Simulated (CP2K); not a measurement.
# C5H12S (tert-butyl methyl sulfide), step by step, part 2 of 2

CP2K 2026.2. Earlier steps stand in the parts before.

## (3) The harmonic vibrations at RM1 (run 2)

molecule.inp

```
&GLOBAL
   PROJECT molecule
   RUN_TYPE VIBRATIONAL_ANALYSIS
   PRINT_LEVEL LOW
&END GLOBAL

&FORCE_EVAL
   METHOD QS
   &DFT
      &QS
         METHOD RM1
         EPS_DEFAULT 1.0E-10
         &SE
            &COULOMB
               CUTOFF [angstrom] 50
               RC_RANGE [angstrom] 0
            &END COULOMB
            &EXCHANGE
               CUTOFF [angstrom] 50
               RC_RANGE [angstrom] 0
            &END EXCHANGE
         &END SE
      &END QS
      &POISSON
         PERIODIC NONE
         POISSON_SOLVER ANALYTIC
      &END POISSON
      &SCF
         SCF_GUESS ATOMIC
         EPS_SCF 1.0E-08
         MAX_SCF 80
         &DIAGONALIZATION
            ALGORITHM STANDARD
         &END DIAGONALIZATION
         &MIXING
            METHOD DIRECT_P_MIXING
            ALPHA 0.4
         &END MIXING
      &END SCF
      &PRINT
         &MOMENTS
            PERIODIC F
            REFERENCE COM
            MAX_MOMENT 1
         &END MOMENTS
         &MULLIKEN OFF
         &END MULLIKEN
         &HIRSHFELD OFF
         &END HIRSHFELD
      &END PRINT
   &END DFT
   &SUBSYS
      &CELL
         ABC 12.6 12.5 12.1
         PERIODIC NONE
      &END CELL
      &COORD
         C      4.863344     4.521670     4.635673
         S      5.016893     6.293787     4.838789
         C      6.455877     6.495322     5.966704
         C      7.707888     5.914898     5.337032
         C      6.583238     8.003009     6.119463
         C      6.171874     5.845104     7.307456
         H      5.744138     4.073189     4.167280
         H      4.667354     4.004040     5.579012
         H      4.006225     4.349403     3.973429
         H      7.681601     4.818448     5.260571
         H      7.882357     6.302676     4.322816
         H      8.606012     6.156977     5.925943
         H      6.762764     8.504841     5.157134
         H      7.418971     8.277991     6.779885
         H      5.677913     8.455204     6.550822
         H      5.219639     6.183697     7.741109
         H      6.955292     6.079646     8.044496
         H      6.125928     4.748068     7.251735
      &END COORD
      &TOPOLOGY
         &CENTER_COORDINATES
         &END CENTER_COORDINATES
      &END TOPOLOGY
   &END SUBSYS
&END FORCE_EVAL

&VIBRATIONAL_ANALYSIS
   DX 0.005
   INTENSITIES T
   NPROC_REP 1
   &PRINT
      &PROGRAM_RUN_INFO ON
      &END PROGRAM_RUN_INFO
   &END PRINT
&END VIBRATIONAL_ANALYSIS
```

On the command line:

```
$ OMP_NUM_THREADS=1 cp2k.psmp -i molecule.inp > molecule.out 2>&1
```

The log of the run, cut to the lines that bear on the results:

```text
CP2K| version string:                                       CP2K version 2026.2
[...]
 GLOBAL| Method name                                                        CP2K
[...]
 GLOBAL| Run type                                           VIBRATIONAL_ANALYSIS
[...]
                             - Atoms:                                         18
[...]
                             - Spherical basis functions:                     36
[...]
  Dipole moment [Debye]
    X=   -1.16212816 Y=    1.03803253 Z=   -0.85355554     Total=     1.77668524
 VIB| REPLICA Nr.    1- Energy and Forces for particle:   15  coordinate: Z + DZ
[...]
 VIB|Frequency (cm^-1) -5.5852681349E+01    1.1111303068E+02    1.7512933549E+02
 VIB|IR int (KM/Mole)   1.5769861476E+00    1.0745680891E+00    5.8865280611E-01
[...]
 VIB|Frequency (cm^-1)  3.0543773074E+03    3.0669433721E+03    3.0803691789E+03
 VIB|IR int (KM/Mole)   1.2815986516E+01    3.7963823768E+00    1.6171695249E+00
[...]
 VIB|Frequency (cm^-1)  3.0826893303E+03    3.0829238669E+03    3.1057575939E+03
 VIB|IR int (KM/Mole)   1.0836835670E-01    1.8509199123E+00    5.2920705647E+00
[...]
```

It took 5.4 s on 1 thread of Arm Neoverse V1, shared host.

## (4) Results

What follows sums up all 2 parts.

```
                               quantity                 value
    run 1, RM1: total energy at the end          -36.25760 Eh
              run 1, RM1: dipole moment                1.78 D
          run 1, RM1: heat of formation        -30.5 kcal/mol
 run 2, RM1: lowest harmonic wavenumber  56i cm⁻¹ (imaginary)
run 2, RM1: highest harmonic wavenumber             3106 cm⁻¹
```

What this shows: The optimisation (run 1, RM1) took 13 steps. The measured heat of formation at 298 K is -29.0 kcal/mol (CRC Handbook of Chemistry and Physics); the method is off by -1.5 kcal/mol. 1 mode is imaginary (lowest 56i cm⁻¹): a first-order saddle point.
